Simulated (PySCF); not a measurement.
# BCl₂ radical: fields and orbitals, part 3 of 3

For BCl₂ radical, the scripts below measure its response to a uniform field, analyse its density (charges, bond critical points, surface potential) and see where an electron leaves and enters.

PySCF 2.14.0; Gaussian basis, gas phase. Earlier steps stand in the parts before.

## Step 6: Removing and adding an electron (B3LYP/def2-svpd)

Contents of input.py:

```python
import numpy as np
from pyscf import gto, scf, dft
from pyscf.scf import atom_ks, atom_hf
from scipy.linalg import block_diag

def solve(mol, dm0=None, hcore=None):
    mf = (dft.UKS if mol.spin else dft.RKS)(mol, xc='b3lyp')
    mf.grids.level = 3
    mf = mf.density_fit(auxbasis='def2-universal-jkfit')
    mf.conv_tol, mf.max_cycle = 1e-8, 80
    if hcore is not None:
        mf.get_hcore = lambda *args: hcore
    mf.kernel(dm0)
    if not mf.converged:
        mf = mf.newton().run(mf.mo_coeff, mf.mo_occ, max_cycle=30)
    assert mf.converged, 'SCF not converged'
    return mf

mol = gto.M(atom='''
Cl     1.48450    -0.10503     0.00000
B     -0.00001     0.71418     0.00000
Cl    -1.48450    -0.10503     0.00000
''', basis='def2-svpd', charge=0, spin=1, verbose=4)
mf = solve(mol)
out = dict(e0=mf.e_tot, dm0=mf.make_rdm1(), c=mf.mo_coeff, occ=mf.mo_occ, eps=mf.mo_energy)
for name, dq, spin in [('cation', 1, 0), ('anion', -1, 0)]:
    ion = mol.copy().set(charge=mol.charge + dq, spin=spin).build()
    mi = solve(ion)
    if spin and dq > 0 and mol.nao < 130:
        c, _, stable, _ = mi.stability(return_status=True)
        if not stable:
            mi = solve(ion, mi.make_rdm1(c, mi.mo_occ))
    print(name, 'vertical energy change / eV', (mi.e_tot - mf.e_tot) * 27.211386)
    out.update({'e_' + name: mi.e_tot, 'dm_' + name: mi.make_rdm1(), 's2_' + name: mi.spin_square()[0], 'eps_' + name: mi.mo_energy, 'occ_' + name: mi.mo_occ})
# spherically averaged free atoms, for the promolecule
atm = atom_ks.get_atm_nrks(mol, xc='b3lyp')
pro = block_diag(*[(atm[a[0]][2] * atm[a[0]][3]) @ atm[a[0]][2].T for a in mol._atom])
np.savez('result.npz', pro=pro, **out)
```

Started as:

```
$ OMP_NUM_THREADS=1 python input.py
```

Standard output:

```text
[ENV] PYSCF_TMPDIR <dir>
[ENV] PYSCF_MAX_MEMORY 1650
[INPUT] verbose = 4
[INPUT] num. atoms = 3
[INPUT] num. electrons = 39
[INPUT] charge = 0
[INPUT] spin (= nelec alpha-beta = 2S) = 1
[INPUT] symmetry False subgroup None
[INPUT] Mole.unit = angstrom
[INPUT] Symbol           X                Y                Z      unit          X                Y                Z       unit  Magmom
[INPUT]  1 Cl     1.484500000000  -0.105030000000   0.000000000000 AA    2.805298431917  -0.198477934863   0.000000000000 Bohr   0.0
[INPUT]  2 B     -0.000010000000   0.714180000000   0.000000000000 AA   -0.000018897261   1.349604603642   0.000000000000 Bohr   0.0
[INPUT]  3 Cl    -1.484500000000  -0.105030000000   0.000000000000 AA   -2.805298431917  -0.198477934863   0.000000000000 Bohr   0.0

nuclear repulsion = 104.566686707555
number of shells = 30
number of NR pGTOs = 120
number of NR cGTOs = 74
basis = def2-svpd
ecp = {}

******** <class 'pyscf.df.df_jk.DFUKS'> ********
method = DFUKS
initial guess = minao
damping factor = 0
level_shift factor = 0
DIIS = <class 'pyscf.scf.diis.CDIIS'>
diis_start_cycle = 1
diis_space = 8
diis_damp = 0
SCF conv_tol = 1e-08
SCF conv_tol_grad = None
SCF max_cycles = 80
direct_scf = False
number electrons alpha = 20  beta = 19
XC library pyscf.dft.libxc version 7.0.0
    S. Lehtola, C. Steigemann, M. J.T. Oliveira, and M. A.L. Marques.,  SoftwareX 7, 1–5 (2018)
XC functionals = b3lyp
    P. J. Stephens, F. J. Devlin, C. F. Chabalowski, and M. J. Frisch.,  J. Phys. Chem. 98, 11623 (1994)
radial grids:
    Treutler-Ahlrichs [JCP 102, 346 (1995); DOI:10.1063/1.469408] (M4) radial grids

becke partition: Becke, JCP 88, 2547 (1988); DOI:10.1063/1.454033
pruning grids: <function nwchem_prune at 0x77fcabd9b740>
grids dens level: 3
symmetrized grids: False
atomic radii adjust function: <function treutler_atomic_radii_adjust at 0x77fcabd9bce0>
small_rho_cutoff = 0
Set gradient conv threshold to 0.0001
tot grids = 51808
******** <class 'pyscf.df.df.DF'> ********
auxbasis = def2-universal-jkfit
init E= -945.326559116368
[... the frontier-level lines of each cycle are left out ...]


cycle= 1 E= -944.970086294528  delta_E= 0.356  |g|= 0.14  |ddm|= 1.57
cycle= 2 E= -944.962854951563  delta_E= 0.00723  |g|= 0.192  |ddm|= 0.493
cycle= 3 E= -944.984563184717  delta_E= -0.0217  |g|= 0.0214  |ddm|= 0.222
cycle= 4 E= -944.984893169276  delta_E= -0.00033  |g|= 0.00801  |ddm|= 0.0454
cycle= 5 E= -944.984943878101  delta_E= -5.07e-05  |g|= 0.00139  |ddm|= 0.0183
cycle= 6 E= -944.984946321606  delta_E= -2.44e-06  |g|= 0.000392  |ddm|= 0.005
cycle= 7 E= -944.984946496259  delta_E= -1.75e-07  |g|= 0.00016  |ddm|= 0.000986
cycle= 8 E= -944.984946515385  delta_E= -1.91e-08  |g|= 3.59e-05  |ddm|= 0.000226
cycle= 9 E= -944.984946516673  delta_E= -1.29e-09  |g|= 4.68e-06  |ddm|= 6.98e-05
Extra cycle  E= -944.984946516707  delta_E= -3.43e-11  |g|= 2.92e-06  |ddm|= 1.35e-05
converged SCF energy = -944.984946516707  <S^2> = 0.75235124  2S+1 = 2.0023499

******** <class 'pyscf.df.df_jk.DFRKS'> ********
method = DFRKS
initial guess = minao
damping factor = 0
level_shift factor = 0
DIIS = <class 'pyscf.scf.diis.CDIIS'>
diis_start_cycle = 1
diis_space = 8
diis_damp = 0
SCF conv_tol = 1e-08
SCF conv_tol_grad = None
SCF max_cycles = 80
direct_scf = False
XC library pyscf.dft.libxc version 7.0.0
    S. Lehtola, C. Steigemann, M. J.T. Oliveira, and M. A.L. Marques.,  SoftwareX 7, 1–5 (2018)
XC functionals = b3lyp
    P. J. Stephens, F. J. Devlin, C. F. Chabalowski, and M. J. Frisch.,  J. Phys. Chem. 98, 11623 (1994)
radial grids:
    Treutler-Ahlrichs [JCP 102, 346 (1995); DOI:10.1063/1.469408] (M4) radial grids

becke partition: Becke, JCP 88, 2547 (1988); DOI:10.1063/1.454033
pruning grids: <function nwchem_prune at 0x77fcabd9b740>
grids dens level: 3
symmetrized grids: False
atomic radii adjust function: <function treutler_atomic_radii_adjust at 0x77fcabd9bce0>
small_rho_cutoff = 0
Set gradient conv threshold to 0.0001
Initial guess from minao.
tot grids = 51808
******** <class 'pyscf.df.df.DF'> ********
auxbasis = def2-universal-jkfit
init E= -945.326559116368
cycle= 1 E= -944.587808200848  delta_E= 0.739  |g|= 0.409  |ddm|= 2.16
cycle= 2 E= -944.344284459556  delta_E= 0.244  |g|= 1.03  |ddm|= 1.48
cycle= 3 E= -944.656987976691  delta_E= -0.313  |g|= 0.0599  |ddm|= 0.994
cycle= 4 E= -944.657930777832  delta_E= -0.000943  |g|= 0.0189  |ddm|= 0.102
cycle= 5 E= -944.658027948817  delta_E= -9.72e-05  |g|= 0.00254  |ddm|= 0.0199
cycle= 6 E= -944.658029719021  delta_E= -1.77e-06  |g|= 0.000622  |ddm|= 0.00291
cycle= 7 E= -944.658029838637  delta_E= -1.2e-07  |g|= 0.000104  |ddm|= 0.000699
cycle= 8 E= -944.658029841988  delta_E= -3.35e-09  |g|= 1.03e-05  |ddm|= 0.000129
Extra cycle  E= -944.658029842011  delta_E= -2.3e-11  |g|= 1.08e-05  |ddm|= 2.91e-05
converged SCF energy = -944.658029842011
cation vertical energy change / eV 8.895855824992605

******** <class 'pyscf.df.df_jk.DFRKS'> ********
method = DFRKS
initial guess = minao
damping factor = 0
level_shift factor = 0
DIIS = <class 'pyscf.scf.diis.CDIIS'>
diis_start_cycle = 1
diis_space = 8
diis_damp = 0
SCF conv_tol = 1e-08
SCF conv_tol_grad = None
SCF max_cycles = 80
direct_scf = False
XC library pyscf.dft.libxc version 7.0.0
    S. Lehtola, C. Steigemann, M. J.T. Oliveira, and M. A.L. Marques.,  SoftwareX 7, 1–5 (2018)
XC functionals = b3lyp
    P. J. Stephens, F. J. Devlin, C. F. Chabalowski, and M. J. Frisch.,  J. Phys. Chem. 98, 11623 (1994)
radial grids:
    Treutler-Ahlrichs [JCP 102, 346 (1995); DOI:10.1063/1.469408] (M4) radial grids

becke partition: Becke, JCP 88, 2547 (1988); DOI:10.1063/1.454033
pruning grids: <function nwchem_prune at 0x77fcabd9b740>
grids dens level: 3
symmetrized grids: False
atomic radii adjust function: <function treutler_atomic_radii_adjust at 0x77fcabd9bce0>
small_rho_cutoff = 0
Set gradient conv threshold to 0.0001
tot grids = 51808
******** <class 'pyscf.df.df.DF'> ********
auxbasis = def2-universal-jkfit
init E= -945.326559116368
cycle= 1 E= -944.962363902202  delta_E= 0.364  |g|= 0.291  |ddm|= 2.27
cycle= 2 E= -944.877120062433  delta_E= 0.0852  |g|= 0.546  |ddm|= 33.5
cycle= 3 E= -945.005468938055  delta_E= -0.128  |g|= 0.106  |ddm|= 27.2
cycle= 4 E= -945.008623253441  delta_E= -0.00315  |g|= 0.0186  |ddm|= 1.03
cycle= 5 E= -945.008732038363  delta_E= -0.000109  |g|= 0.00318  |ddm|= 0.0853
cycle= 6 E= -945.008735359804  delta_E= -3.32e-06  |g|= 0.00147  |ddm|= 0.0188
cycle= 7 E= -945.008736170563  delta_E= -8.11e-07  |g|= 0.000267  |ddm|= 0.017
cycle= 8 E= -945.008736204924  delta_E= -3.44e-08  |g|= 5e-05  |ddm|= 0.00754
cycle= 9 E= -945.008736206181  delta_E= -1.26e-09  |g|= 8.49e-06  |ddm|= 0.000929
Extra cycle  E= -945.008736206168  delta_E= 1.32e-11  |g|= 1.14e-05  |ddm|= 0.000334
converged SCF energy = -945.008736206168
anion vertical energy change / eV -0.6473504227297996
Spherically averaged atomic KS for {'B', 'Cl'}

******** <class 'pyscf.scf.atom_ks.AtomSphAverageRKS'> ********
method = AtomSphAverageRKS
initial guess = vsap
damping factor = 0
level_shift factor = 0
diis_start_cycle = 1
diis_space = 12
SCF conv_tol = 1e-09
SCF conv_tol_grad = None
SCF max_cycles = 50
direct_scf = True
direct_scf_tol = 1e-13
XC library pyscf.dft.libxc version 7.0.0
    S. Lehtola, C. Steigemann, M. J.T. Oliveira, and M. A.L. Marques.,  SoftwareX 7, 1–5 (2018)
XC functionals = b3lyp
    P. J. Stephens, F. J. Devlin, C. F. Chabalowski, and M. J. Frisch.,  J. Phys. Chem. 98, 11623 (1994)
radial grids:
    Treutler-Ahlrichs [JCP 102, 346 (1995); DOI:10.1063/1.469408] (M4) radial grids

becke partition: Becke, JCP 88, 2547 (1988); DOI:10.1063/1.454033
pruning grids: <function nwchem_prune at 0x77fcabd9b740>
grids dens level: 3
symmetrized grids: False
atomic radii adjust function: <function treutler_atomic_radii_adjust at 0x77fcabd9bce0>
User specified grid scheme (100, 434)
small_rho_cutoff = 0
Set gradient conv threshold to 3.16228e-05
tot grids = 23744
init E= -355.400849629163
cycle= 1 E= -355.402751281832  delta_E= -0.0019  |g|=    0  |ddm|= 0.189
cycle= 2 E= -355.403141401954  delta_E= -0.00039  |g|=    0  |ddm|= 0.123
cycle= 3 E= -355.403558615267  delta_E= -0.000417  |g|=    0  |ddm|= 0.0606
cycle= 4 E= -355.403566281053  delta_E= -7.67e-06  |g|=    0  |ddm|= 0.0169
cycle= 5 E= -355.403574436633  delta_E= -8.16e-06  |g|=    0  |ddm|= 0.00848
cycle= 6 E= -355.403574582867  delta_E= -1.46e-07  |g|=    0  |ddm|= 0.00234
cycle= 7 E= -355.403574738098  delta_E= -1.55e-07  |g|=    0  |ddm|= 0.00117
cycle= 8 E= -355.403574740886  delta_E= -2.79e-09  |g|=    0  |ddm|= 0.000323
cycle= 9 E= -355.403574743843  delta_E= -2.96e-09  |g|=    0  |ddm|= 0.000162
cycle= 10 E= -355.403574743896  delta_E= -5.33e-11  |g|=    0  |ddm|= 4.46e-05
Extra cycle  E= -355.403574743924  delta_E= -2.74e-11  |g|=    0  |ddm|= 3.23e-05
Atomic HF for atom  Cl  converged. SCF energy = -355.403574743924

******** <class 'pyscf.scf.atom_ks.AtomSphAverageRKS'> ********
method = AtomSphAverageRKS
initial guess = vsap
damping factor = 0
level_shift factor = 0
diis_start_cycle = 1
diis_space = 12
SCF conv_tol = 1e-09
SCF conv_tol_grad = None
SCF max_cycles = 50
direct_scf = True
direct_scf_tol = 1e-13
XC library pyscf.dft.libxc version 7.0.0
    S. Lehtola, C. Steigemann, M. J.T. Oliveira, and M. A.L. Marques.,  SoftwareX 7, 1–5 (2018)
XC functionals = b3lyp
    P. J. Stephens, F. J. Devlin, C. F. Chabalowski, and M. J. Frisch.,  J. Phys. Chem. 98, 11623 (1994)
radial grids:
    Treutler-Ahlrichs [JCP 102, 346 (1995); DOI:10.1063/1.469408] (M4) radial grids

becke partition: Becke, JCP 88, 2547 (1988); DOI:10.1063/1.454033
pruning grids: <function nwchem_prune at 0x77fcabd9b740>
grids dens level: 3
symmetrized grids: False
atomic radii adjust function: <function treutler_atomic_radii_adjust at 0x77fcabd9bce0>
User specified grid scheme (100, 434)
small_rho_cutoff = 0
Set gradient conv threshold to 3.16228e-05
tot grids = 24752
init E= 79.9781990920351
cycle= 1 E= 79.9771771204741  delta_E= -0.00102  |g|=    0  |ddm|= 0.0788
cycle= 2 E= 79.977144739063  delta_E= -3.24e-05  |g|=    0  |ddm|= 0.0307
cycle= 3 E= 79.9771388048186  delta_E= -5.93e-06  |g|=    0  |ddm|= 0.0123
cycle= 4 E= 79.9771376512591  delta_E= -1.15e-06  |g|=    0  |ddm|= 0.00546
cycle= 5 E= 79.9771374268402  delta_E= -2.24e-07  |g|=    0  |ddm|= 0.00241
cycle= 6 E= 79.977137383163  delta_E= -4.37e-08  |g|=    0  |ddm|= 0.00106
cycle= 7 E= 79.9771373746637  delta_E= -8.5e-09  |g|=    0  |ddm|= 0.000468
cycle= 8 E= 79.9771373726913  delta_E= -1.97e-09  |g|=    0  |ddm|= 0.000115
cycle= 9 E= 79.9771373727124  delta_E= 2.11e-11  |g|=    0  |ddm|= 6.05e-05
Extra cycle  E= 79.9771373726299  delta_E= -8.25e-11  |g|=    0  |ddm|= 4.61e-05
Atomic HF for atom  B  converged. SCF energy = 79.9771373726299
```

Run time: 8.7 s. Hardware: 1 thread of Intel Xeon Platinum 8488C (Sapphire Rapids), shared host; peak memory 0.29 GiB.

## Step 7: Post-processing

Fukui function at fixed geometry.

f⁺ (Hirshfeld-condensed), largest first: B2 (0.49) and Cl1 and Cl3 (0.26 each); the vertical electron affinity is 0.65 eV (to the singlet anion, which needn't be its lowest state). Orbital relaxation makes it negative in places (0.10 e in all).

```csv
atom,f⁺,charge
Cl1,+0.26,−0.04
B2,+0.49,+0.07
Cl3,+0.26,−0.04
```

```
atom     f⁻     f⁺  charge
 Cl1  +0.30  +0.26   −0.04
  B2  +0.40  +0.49   +0.07
 Cl3  +0.30  +0.26   −0.04
```

## Step 8: What came out

The summary covers parts 1 to 3.

| quantity | value |
| --- | --- |
| polarisability along the field (TPSS/aug-cc-pvdz) | 33.8 bohr³ |
| dipole moment (HF/def2-svp) | 0.01 D |
| HOMO, LUMO (HF/def2-svp) | -9.78, 2.04 eV |
| vertical ionisation energy (B3LYP/def2-svpd) | 8.90 eV |
| vertical electron affinity (B3LYP/def2-svpd) | 0.65 eV |

In words: At HF/def2-svp: The highest Hirshfeld charge is on B2 (+0.11 e), the lowest on Cl1 and Cl3 (−0.06 e). The ionisation energy from two SCF runs, 8.90 eV, lies 2.7 eV above −ε(HOMO) = 6.24 eV of the same level, B3LYP/def2-svpd, since self-interaction lifts this functional's HOMO. The geometry was not optimised at these levels.
